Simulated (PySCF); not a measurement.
# singlet [C3H3]+ at 6 levels

Wanted: a comparison of 6 runs (HF/3-21G, B3LYP/6-31G*, B2PLYP/def2-SVPD, M06-L/def2-SVPD, TPSS/def2-SVPD, r2SCAN/def2-SVPD) of singlet [C3H3]+. Input form: a Python script.

Program for the calculation: PySCF 2.14.0.

1 further run of the same task is left out (set aside as unsound or not needed).

**What is known from experiment.**

Propargyl radical, C₃H₃: measured properties of the free and matrix-isolated molecule

Propargyl, H₂C–C≡CH, is a planar, resonance-stabilized radical whose unpaired electron is shared between the CH₂ carbon and the terminal acetylenic carbon. Its nearly linear carbon chain makes it a near-prolate top with one large and two small, nearly equal rotational constants.

For the gas-phase ground vibrational state, a combined fit to laboratory and interstellar rotational lines gives B = 9523.6746 ± 0.0041 MHz and C = 9206.8776 ± 0.0041 MHz (3σ) [1]. Earlier high-resolution infrared work gave A = 9.60847 ± 0.00018 cm⁻¹ and (B+C)/2 = 0.312386 ± 0.000012 cm⁻¹ (1σ), as quoted in [2]; the latter agrees with the rotational fit within its uncertainty.

The rotational fit also shows hyperfine coupling at both ends of the chain. The Fermi contact constants are −54.20 ± 0.12 MHz for the two equivalent methylenic hydrogens and −36.322 ± 0.025 MHz for the acetylenic one [1]. The dipolar components are T_aa = 17.400 ± 0.026 and T_bb = −17.220 ± 0.038 MHz for the acetylenic hydrogen, and T_aa = −14.122 ± 0.020 MHz for the methylenic ones (all 3σ) [1].

The dipole moment is small: Stark spectra in superfluid helium droplets, fitted with a rotational temperature of 0.37 K, give −0.150 ± 0.005 D, the magnitude being measured and the sign taken from ab initio calculation [2]. The equal magnitude adopted from earlier work in [1] appears to be the same determination.

The acetylenic C–H stretch has its band origin at 3322.292 ± 0.010 cm⁻¹ in the gas phase, quoted from earlier work, and at 3322.15 ± 0.01 cm⁻¹ in helium droplets [2]. In an argon matrix at 4 K, a band at 3309 cm⁻¹ is assigned to propargyl formed by pyrolysis of 2-cyclopentenone [4]; its lower position is probably a matrix shift. Earlier rare-gas matrix work also identified bands at 484 and 686 cm⁻¹ [2]. A harmonic calculation should place the C–H stretch roughly 130 cm⁻¹ above the observed fundamental.

The adiabatic ionization energy is 8.70 eV, from a strong band in the mass-selected threshold photoelectron spectrum of pyrolysis products, assigned with the help of a Franck–Condon simulation [3].

Sources

[1] "Detection of the propargyl radical at lambda 3 mm" (2021, arXiv:2112.05370)
[2] "Free Radicals in Superfluid Liquid Helium Nanodroplets: A Pyrolysis Source for the Production of Propargyl Radical" (2006, arXiv:physics/0608086)
[3] "Decomposition of Picolyl Radicals at High Temperature: A Mass Selective Threshold Photoelectron Spectroscopy Study" (2019, doi:10.1002/chem.201903937)
[4] "Thermal Decomposition of 2-Cyclopentenone" (2024, doi:10.1021/acs.jpca.4c05532)

The runs below aren't set against these values.

## (1) Starting point

[C3H3]+: 6 atoms, total charge +1, spin state singlet. SMILES of the parent species: `[CH]=C=C`. Geometry: relaxed at PBE0-D4/def2-TZVP. That shape belongs to the parent species and isn't relaxed for this state.

Bond lengths: C1–C2 1.221 Å, C2–C3 1.363 Å, C1–H4 1.064 Å, C3–H5 1.083 Å, C3–H6 1.083 Å. Angles: C1–C2–C3 180.0°, C2–C1–H4 180.0°, C2–C3–H5 120.7°, C2–C3–H6 120.7°, H5–C3–H6 118.5°.

## (2) A single-point energy at HF/3-21G (run 1)

calc.py

```python
from pyscf import gto

system = gto.Mole()
system.atom = '''
C       -1.297370      -0.372050      -0.660670
C       -0.243330      -0.069800      -0.124030
C        0.933680       0.267820       0.475340
H       -2.216040      -0.635710      -1.128070
H        1.865050       0.234380      -0.075790
H        0.958010       0.575350       1.513210
'''
system.verbose = 4
system.charge = 1
system.basis = '3-21g'
system.max_memory = 1860
system.build()

mf = system.RHF()
mf.conv_tol = 1e-10
mf.kernel()
if not mf.converged:
    mf = mf.newton().run(mf.mo_coeff, mf.mo_occ)

etot = mf.e_tot
print('E = %.10f Eh' % etot)
```

On the command line:

```bash
$ OMP_NUM_THREADS=1 python calc.py
```

What it wrote:

```text
PySCF version 2.14.0

[INPUT] num. atoms = 6
[INPUT] num. electrons = 20
[INPUT] charge = 1
[INPUT] spin (= nelec alpha-beta = 2S) = 0
[INPUT] symmetry False subgroup None
[INPUT] Mole.unit = angstrom
[INPUT] Symbol           X                Y                Z      unit          X                Y                Z       unit  Magmom
[INPUT]  1 C     -1.297370000000  -0.372050000000  -0.660670000000 AA   -2.451673982227  -0.703072604644  -1.248485358716 Bohr   0.0
[INPUT]  2 C     -0.243330000000  -0.069800000000  -0.124030000000 AA   -0.459827057890  -0.131902883495  -0.234382731230 Bohr   0.0
[INPUT]  3 C      0.933680000000   0.267820000000   0.475340000000 AA    1.764399487984   0.506106450681   0.898262416051 Bohr   0.0
[INPUT]  4 H     -2.216040000000  -0.635710000000  -1.128070000000 AA   -4.187708681081  -1.201317794647  -2.131743349338 Bohr   0.0
[INPUT]  5 H      1.865050000000   0.234380000000  -0.075790000000 AA    3.524433708620   0.442914009076  -0.143222342981 Bohr   0.0
[INPUT]  6 H      0.958010000000   0.575350000000   1.513210000000 AA    1.810376524595   1.087253925769   2.859552468953 Bohr   0.0

nuclear repulsion = 53.5108855064962
number of shells = 21
number of NR pGTOs = 54
number of NR cGTOs = 33
basis = 3-21g
ecp = {}

******** <class 'pyscf.scf.hf.RHF'> ********
method = RHF
initial guess = minao
damping factor = 0
level_shift factor = 0
DIIS = <class 'pyscf.scf.diis.CDIIS'>
diis_start_cycle = 1
diis_space = 8
diis_damp = 0
SCF conv_tol = 1e-10
SCF conv_tol_grad = None
SCF max_cycles = 50
direct_scf = True
direct_scf_tol = 1e-13
Set gradient conv threshold to 1e-05
Initial guess from minao.
init E= -115.011978141608
  HOMO = -0.271580957859329  LUMO = -0.113981226794133  gap/eV = 4.28851
cycle= 1 E= -114.230651029713  delta_E= 0.781  |g|= 0.453  |ddm|= 2.71
  HOMO = -0.713684107961032  LUMO = -0.332075338366681  gap/eV = 10.38410
cycle= 2 E= -114.300499237145  delta_E= -0.0698  |g|= 0.156  |ddm|= 0.981
  HOMO = -0.681277238403722  LUMO = -0.260465169980994  gap/eV = 11.45088
cycle= 3 E= -114.306835340672  delta_E= -0.00634  |g|= 0.0613  |ddm|= 0.196
  HOMO = -0.668645350516942  LUMO = -0.25560391636954  gap/eV = 11.23943
cycle= 4 E= -114.308069195357  delta_E= -0.00123  |g|= 0.0242  |ddm|= 0.103
  HOMO = -0.671657441145337  LUMO = -0.25505999274944  gap/eV = 11.33619
cycle= 5 E= -114.308330168366  delta_E= -0.000261  |g|= 0.00677  |ddm|= 0.0365
  HOMO = -0.672511175773078  LUMO = -0.254619543238168  gap/eV = 11.37141
cycle= 6 E= -114.308375231292  delta_E= -4.51e-05  |g|= 0.00345  |ddm|= 0.0121
  HOMO = -0.672085453950731  LUMO = -0.254003569749679  gap/eV = 11.37659
cycle= 7 E= -114.308394381468  delta_E= -1.92e-05  |g|= 0.00144  |ddm|= 0.0106
  HOMO = -0.672411081703014  LUMO = -0.253873017018576  gap/eV = 11.38900
cycle= 8 E= -114.308397424597  delta_E= -3.04e-06  |g|= 0.000534  |ddm|= 0.0044
  HOMO = -0.672579843017794  LUMO = -0.25387310270307  gap/eV = 11.39359
cycle= 9 E= -114.308397854957  delta_E= -4.3e-07  |g|= 9.08e-05  |ddm|= 0.00211
  HOMO = -0.672600038843226  LUMO = -0.253866866692169  gap/eV = 11.39431
cycle= 10 E= -114.308397862214  delta_E= -7.26e-09  |g|= 1.43e-05  |ddm|= 0.000304
  HOMO = -0.67260091718658  LUMO = -0.253866366127372  gap/eV = 11.39435
cycle= 11 E= -114.308397862299  delta_E= -8.49e-11  |g|= 2.61e-06  |ddm|= 3.76e-05
  HOMO = -0.67260059375471  LUMO = -0.253865771718564  gap/eV = 11.39435
Extra cycle  E= -114.308397862301  delta_E= -2.39e-12  |g|= 1.09e-06  |ddm|= 5.79e-06
converged SCF energy = -114.308397862301
E = -114.3083978623 Eh
```

Run time: 0.69 s. Hardware: 1 thread of Arm Neoverse V2, shared host; peak memory 0.12 GiB.

## (3) A single-point energy at B3LYP/6-31G(d) (spherical functions) (run 2)

calc.py

```python
from pyscf import gto, dft

molecule = gto.M(
    atom='''
C     -1.297370    -0.372050    -0.660670
C     -0.243330    -0.069800    -0.124030
C      0.933680     0.267820     0.475340
H     -2.216040    -0.635710    -1.128070
H      1.865050     0.234380    -0.075790
H      0.958010     0.575350     1.513210
''',
    basis='6-31g*',
    charge=1,
    max_memory=1860,
    verbose=4,
)

ks = dft.RKS(molecule, xc='b3lyp')
ks.grids.level = 5
ks.conv_tol = 1e-10
ks.kernel()
if not ks.converged:
    ks = ks.newton().run(ks.mo_coeff, ks.mo_occ)

energy = ks.e_tot
print('E(%s) = %.9f' % ('B3LYP', energy))
```

On the command line:

```bash
$ OMP_NUM_THREADS=1 python calc.py
```

What it wrote:

```text
PySCF version 2.14.0

[INPUT] num. atoms = 6
[INPUT] num. electrons = 20
[INPUT] charge = 1
[INPUT] spin (= nelec alpha-beta = 2S) = 0
[INPUT] symmetry False subgroup None
[INPUT] Mole.unit = angstrom
[INPUT] Symbol           X                Y                Z      unit          X                Y                Z       unit  Magmom
[INPUT]  1 C     -1.297370000000  -0.372050000000  -0.660670000000 AA   -2.451673982227  -0.703072604644  -1.248485358716 Bohr   0.0
[INPUT]  2 C     -0.243330000000  -0.069800000000  -0.124030000000 AA   -0.459827057890  -0.131902883495  -0.234382731230 Bohr   0.0
[INPUT]  3 C      0.933680000000   0.267820000000   0.475340000000 AA    1.764399487984   0.506106450681   0.898262416051 Bohr   0.0
[INPUT]  4 H     -2.216040000000  -0.635710000000  -1.128070000000 AA   -4.187708681081  -1.201317794647  -2.131743349338 Bohr   0.0
[INPUT]  5 H      1.865050000000   0.234380000000  -0.075790000000 AA    3.524433708620   0.442914009076  -0.143222342981 Bohr   0.0
[INPUT]  6 H      0.958010000000   0.575350000000   1.513210000000 AA    1.810376524595   1.087253925769   2.859552468953 Bohr   0.0

nuclear repulsion = 53.5108855064962
number of shells = 24
number of NR pGTOs = 93
number of NR cGTOs = 48
basis = 6-31g*
ecp = {}

******** <class 'pyscf.dft.rks.RKS'> ********
method = RKS
initial guess = minao
damping factor = 0
level_shift factor = 0
DIIS = <class 'pyscf.scf.diis.CDIIS'>
diis_start_cycle = 1
diis_space = 8
diis_damp = 0
SCF conv_tol = 1e-10
SCF conv_tol_grad = None
SCF max_cycles = 50
direct_scf = True
direct_scf_tol = 1e-13
XC library pyscf.dft.libxc version 7.0.0
    S. Lehtola, C. Steigemann, M. J.T. Oliveira, and M. A.L. Marques.,  SoftwareX 7, 1–5 (2018)
XC functionals = b3lyp
    P. J. Stephens, F. J. Devlin, C. F. Chabalowski, and M. J. Frisch.,  J. Phys. Chem. 98, 11623 (1994)
radial grids:
    Treutler-Ahlrichs [JCP 102, 346 (1995); DOI:10.1063/1.469408] (M4) radial grids

becke partition: Becke, JCP 88, 2547 (1988); DOI:10.1063/1.454033
pruning grids: <function nwchem_prune>
grids dens level: 5
symmetrized grids: False
atomic radii adjust function: <function treutler_atomic_radii_adjust>
small_rho_cutoff = 0
Set gradient conv threshold to 1e-05
[... 1 set-up line as earlier in the session ...]
tot grids = 199560
init E= -116.25332662328
  HOMO = -0.322001189711345  LUMO = -0.207381371166799  gap/eV = 3.11896
cycle= 1 E= -115.670031768278  delta_E= 0.583  |g|= 0.244  |ddm|= 2.77
  HOMO = -0.531440939013246  LUMO = -0.430109153771966  gap/eV = 2.75738
cycle= 2 E= -115.610828041033  delta_E= 0.0592  |g|= 0.514  |ddm|= 0.811
  HOMO = -0.564158980313735  LUMO = -0.417323296887822  gap/eV = 3.99560
cycle= 3 E= -115.684110098146  delta_E= -0.0733  |g|= 0.116  |ddm|= 0.44
  HOMO = -0.557308189716128  LUMO = -0.412747597370425  gap/eV = 3.93369
cycle= 4 E= -115.687339800177  delta_E= -0.00323  |g|= 0.0514  |ddm|= 0.124
  HOMO = -0.554335487294433  LUMO = -0.410068796193861  gap/eV = 3.92570
cycle= 5 E= -115.688024982989  delta_E= -0.000685  |g|= 0.00577  |ddm|= 0.0451
  HOMO = -0.555852480785323  LUMO = -0.410993173680283  gap/eV = 3.94182
cycle= 6 E= -115.688035523792  delta_E= -1.05e-05  |g|= 0.00114  |ddm|= 0.007
  HOMO = -0.555593648737115  LUMO = -0.410694597516822  gap/eV = 3.94290
cycle= 7 E= -115.688035928019  delta_E= -4.04e-07  |g|= 0.000153  |ddm|= 0.00144
  HOMO = -0.55562451236508  LUMO = -0.410708675239673  gap/eV = 3.94336
cycle= 8 E= -115.688035937467  delta_E= -9.45e-09  |g|= 4.57e-05  |ddm|= 0.000232
  HOMO = -0.555626393034902  LUMO = -0.410704776577609  gap/eV = 3.94352
cycle= 9 E= -115.688035938248  delta_E= -7.81e-10  |g|= 3.78e-06  |ddm|= 6.1e-05
  HOMO = -0.555626346309576  LUMO = -0.410704450134169  gap/eV = 3.94353
cycle= 10 E= -115.688035938252  delta_E= -4.46e-12  |g|= 7.73e-07  |ddm|= 6.57e-06
  HOMO = -0.555626572783813  LUMO = -0.410704428393966  gap/eV = 3.94353
Extra cycle  E= -115.688035938251  delta_E= 7.11e-13  |g|= 1.6e-06  |ddm|= 2.15e-06
converged SCF energy = -115.688035938251
E(B3LYP) = -115.688035938
```

Wall time 5.7 s (1 thread of Arm Neoverse V2, shared host); peak memory 0.27 GiB.

Runs 3 to 4 aren't shown in full; the table further down has their settings and results.

## (4) The energy at TPSS/def2-SVPD (run 5)

input.py

```python
from pyscf import gto, dft

mol = gto.M(
    atom=[
    ('C', (-1.297370, -0.372050, -0.660670)),
    ('C', (-0.243330, -0.069800, -0.124030)),
    ('C', (0.933680, 0.267820, 0.475340)),
    ('H', (-2.216040, -0.635710, -1.128070)),
    ('H', (1.865050, 0.234380, -0.075790)),
    ('H', (0.958010, 0.575350, 1.513210)),
],
    verbose=4,
    max_memory=1860,
    charge=1,
    basis='def2-svpd',
)

mf = dft.RKS(mol, xc='tpss')
mf.conv_tol = 1e-10
mf.grids.level = 5
mf.kernel()
if not mf.converged:
    mf = mf.newton().run(mf.mo_coeff, mf.mo_occ)

etot = mf.e_tot
print('E = %.10f Eh' % etot)
```

On the command line:

```bash
$ OMP_NUM_THREADS=1 python input.py
```

What it wrote:

```text
PySCF version 2.14.0

[INPUT] num. atoms = 6
[INPUT] num. electrons = 20
[INPUT] charge = 1
[INPUT] spin (= nelec alpha-beta = 2S) = 0
[INPUT] symmetry False subgroup None
[INPUT] Mole.unit = angstrom
[INPUT] Symbol           X                Y                Z      unit          X                Y                Z       unit  Magmom
[INPUT]  1 C     -1.297370000000  -0.372050000000  -0.660670000000 AA   -2.451673982227  -0.703072604644  -1.248485358716 Bohr   0.0
[INPUT]  2 C     -0.243330000000  -0.069800000000  -0.124030000000 AA   -0.459827057890  -0.131902883495  -0.234382731230 Bohr   0.0
[INPUT]  3 C      0.933680000000   0.267820000000   0.475340000000 AA    1.764399487984   0.506106450681   0.898262416051 Bohr   0.0
[INPUT]  4 H     -2.216040000000  -0.635710000000  -1.128070000000 AA   -4.187708681081  -1.201317794647  -2.131743349338 Bohr   0.0
[INPUT]  5 H      1.865050000000   0.234380000000  -0.075790000000 AA    3.524433708620   0.442914009076  -0.143222342981 Bohr   0.0
[INPUT]  6 H      0.958010000000   0.575350000000   1.513210000000 AA    1.810376524595   1.087253925769   2.859552468953 Bohr   0.0

nuclear repulsion = 53.5108855064962
number of shells = 36
number of NR pGTOs = 120
number of NR cGTOs = 84
basis = def2-svpd
ecp = {}

******** <class 'pyscf.dft.rks.RKS'> ********
method = RKS
initial guess = minao
damping factor = 0
level_shift factor = 0
DIIS = <class 'pyscf.scf.diis.CDIIS'>
diis_start_cycle = 1
diis_space = 8
diis_damp = 0
SCF conv_tol = 1e-10
SCF conv_tol_grad = None
SCF max_cycles = 50
direct_scf = True
direct_scf_tol = 1e-13
XC library pyscf.dft.libxc version 7.0.0
    S. Lehtola, C. Steigemann, M. J.T. Oliveira, and M. A.L. Marques.,  SoftwareX 7, 1–5 (2018)
XC functionals = tpss
    J. Tao, J. P. Perdew, V. N. Staroverov, and G. E. Scuseria.,  Phys. Rev. Lett. 91, 146401 (2003)
    J. Tao, J. P. Perdew, V. N. Staroverov, and G. E. Scuseria.,  Phys. Rev. Lett. 91, 146401 (2003)
radial grids:
    Treutler-Ahlrichs [JCP 102, 346 (1995); DOI:10.1063/1.469408] (M4) radial grids

becke partition: Becke, JCP 88, 2547 (1988); DOI:10.1063/1.454033
pruning grids: <function nwchem_prune>
grids dens level: 5
symmetrized grids: False
atomic radii adjust function: <function treutler_atomic_radii_adjust>
small_rho_cutoff = 0
Set gradient conv threshold to 1e-05
[... 1 set-up line as earlier in the session ...]
tot grids = 199560
init E= -116.121179909473
  HOMO = -0.328331576159633  LUMO = -0.223030874702977  gap/eV = 2.86538
cycle= 1 E= -115.611636437012  delta_E= 0.51  |g|= 0.251  |ddm|= 7.16
  HOMO = -0.497340822332969  LUMO = -0.451072496355333  gap/eV = 1.25903
cycle= 2 E= -115.462787674397  delta_E= 0.149  |g|= 0.728  |ddm|= 2.06
  HOMO = -0.534347127752477  LUMO = -0.444487624808242  gap/eV = 2.44520
cycle= 3 E= -115.617520751543  delta_E= -0.155  |g|= 0.198  |ddm|= 0.81
  HOMO = -0.528083692438405  LUMO = -0.441745979181573  gap/eV = 2.34937
cycle= 4 E= -115.628161180665  delta_E= -0.0106  |g|= 0.0745  |ddm|= 0.253
  HOMO = -0.52375874641024  LUMO = -0.439645110432811  gap/eV = 2.28885
cycle= 5 E= -115.629611225518  delta_E= -0.00145  |g|= 0.00787  |ddm|= 0.106
  HOMO = -0.525325643552537  LUMO = -0.440879455694574  gap/eV = 2.29790
cycle= 6 E= -115.629631309335  delta_E= -2.01e-05  |g|= 0.0019  |ddm|= 0.0182
  HOMO = -0.524908176940577  LUMO = -0.440502639111931  gap/eV = 2.29679
cycle= 7 E= -115.629632360755  delta_E= -1.05e-06  |g|= 0.000284  |ddm|= 0.00452
  HOMO = -0.524960113907811  LUMO = -0.440546751867558  gap/eV = 2.29700
cycle= 8 E= -115.629632384496  delta_E= -2.37e-08  |g|= 3.45e-05  |ddm|= 0.00111
  HOMO = -0.524959781087805  LUMO = -0.440543621953543  gap/eV = 2.29708
cycle= 9 E= -115.629632384968  delta_E= -4.72e-10  |g|= 7.33e-06  |ddm|= 0.00013
  HOMO = -0.524959148343583  LUMO = -0.440543501052737  gap/eV = 2.29707
cycle= 10 E= -115.629632384988  delta_E= -2.03e-11  |g|= 2.68e-07  |ddm|= 1.55e-05
  HOMO = -0.524959181592814  LUMO = -0.440543485172464  gap/eV = 2.29707
Extra cycle  E= -115.629632384989  delta_E= -3.13e-13  |g|= 1.09e-06  |ddm|= 1.4e-06
converged SCF energy = -115.629632384989
E = -115.6296323850 Eh
```

Wall time 22 s (1 thread of Arm Neoverse V2, shared host); peak memory 0.45 GiB.

## (5) A single-point energy at r2SCAN/def2-SVPD (run 6)

input.py

```python
from pyscf import gto, dft

system = gto.M(
    atom='''
C     -2.451674    -0.703073    -1.248485
C     -0.459827    -0.131903    -0.234383
C      1.764399     0.506106     0.898262
H     -4.187709    -1.201318    -2.131743
H      3.524434     0.442914    -0.143222
H      1.810377     1.087254     2.859552
''',
    spin=0,
    charge=1,
    max_memory=1860,
    unit='bohr',
    verbose=4,
    basis='def2-svpd',
)

ks = dft.RKS(system, xc='r2scan')
ks.conv_tol = 1e-10
ks.grids.level = 5
ks.kernel()
if not ks.converged:
    ks = ks.newton().run(ks.mo_coeff, ks.mo_occ)

e_tot = ks.e_tot
print('E = %.10f Eh' % e_tot)
```

On the command line:

```bash
$ OMP_NUM_THREADS=1 python input.py
```

What it wrote:

```text
PySCF version 2.14.0

[... 77 lines left out ...]
converged SCF energy = -115.519991581127
E = -115.5199915811 Eh
```

It took 21 s on 1 thread of Arm Neoverse V2, shared host; peak memory 0.45 GiB.

## (6) All runs side by side

| run | level | integration grid | frozen core orbitals | energy (Eh) | HOMO energy (eV) | LUMO energy (eV) | HOMO–LUMO gap (eV) | wall time |
| --- | --- | --- | --- | --- | --- | --- | --- | --- |
| 1 | HF/3-21G | – | – | -114.308398 | -18.30 | -6.91 | 11.39 | 0.69 s |
| 2 | B3LYP/6-31G* (spherical functions) | 5 | – | -115.688036 | -15.12 | -11.18 | 3.94 | 5.7 s |
| 3 | B2PLYP/def2-SVPD | 5 | 3 | -115.477432 | -16.54 | -9.55 | 6.99 | 11 s |
| 4 | M06-L/def2-SVPD | 5 | – | -115.581007 | -14.43 | -11.97 | 2.46 | 21 s |
| 5 | TPSS/def2-SVPD | 5 | – | -115.629632 | -14.28 | -11.99 | 2.30 | 22 s |
| 6 | r2SCAN/def2-SVPD | 5 | – | -115.519992 | -14.49 | -11.98 | 2.50 | 21 s |

## (7) Outcome

```
            quantity          value
 run 6: total energy  -115.51999 Eh
  run 6: HOMO energy      -14.49 eV
  run 6: LUMO energy      -11.98 eV
run 6: HOMO–LUMO gap        2.50 eV
```

What this shows: The HOMO–LUMO gap runs from 2.30 eV (TPSS/def2-SVPD) to 11.39 eV (HF/3-21G). The two ends differ in method and basis. Totals of different functionals can't be ranked against each other. All runs together took 81 s, the longest 22 s.
